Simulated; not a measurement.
Species: PH₃, charge 0, singlet. PH3 (SMILES P).
B3LYP-D3(BJ)/def2-TZVP minimum from the program:
```xyz
4

P      0.0029     0.0016     0.1282
H     -0.0038     1.1839    -0.6561
H      1.0120    -0.6137    -0.6568
H     -1.0521    -0.5944    -0.6098
```

Total energies in hartree. Open shells are spin-unrestricted; no spin-orbit coupling. Correlated methods leave the cores frozen. No relativity. For partners of very few electrons the exact lower level stands in for a higher one.

```csv
species,HF/cc-pV(T+d)Z,CCSD(T)/cc-pV(T+d)Z,HF/cc-pV(Q+d)Z,CCSD(T)/cc-pV(Q+d)Z,CCSDT(Q)/cc-pV(Q+d)Z
"1: PH3 (phosphane, SMILES P)",-342.48995,-342.69519,-342.49365,-342.70959,-342.71074
2: P (quartet),-340.71631,-340.82157,-340.71872,-340.82830,-340.82921
3: H (doublet),-0.49981,-0.49981,-0.49995,-0.49995,-0.49995
```

### Question
Work out the enthalpy of formation at 298 K (by atomisation, with harmonic B3LYP-D3(BJ) thermal terms and the atoms' measured values of the G2/97 table; no spin-orbit terms) in kJ/mol: take Hartree-Fock from cc-pV(Q+d)Z, extrapolate the CCSD(T) correlation energy as X^-3 (X = 3, 4), and add CCSDT(Q) - CCSD(T) in cc-pV(Q+d)Z. The further terms named in the bracket sum to +0.38790 hartree. 1 hartree = 2625.5 kJ/mol.

### Answer

Species 1: correlation (64·(-0.21594) - 27·(-0.20524))/37 = -0.22375; step -0.00115; E1 = -342.49365 + (-0.22375) + (-0.00115) = -342.71855
Species 2: correlation (64·(-0.10958) - 27·(-0.10526))/37 = -0.11273; step -0.00091; E2 = -340.71872 + (-0.11273) + (-0.00091) = -340.83236
Species 3: correlation (64·(0.00000) - 27·(0.00000))/37 = 0.00000; step +0.00000; E3 = -0.49995 + (0.00000) + (+0.00000) = -0.49995
+1·E1 -1·E2 -3·E3 +0.38790 = 0.00156 hartree = 4.1 kJ/mol. Measured: 1.3 kcal/mol, 5.4 kJ/mol (G2/97 table in ASE (Curtiss et al.)). The composite differs from it by -1.3 kJ/mol; core, relativistic and spin-orbit terms are not in it.
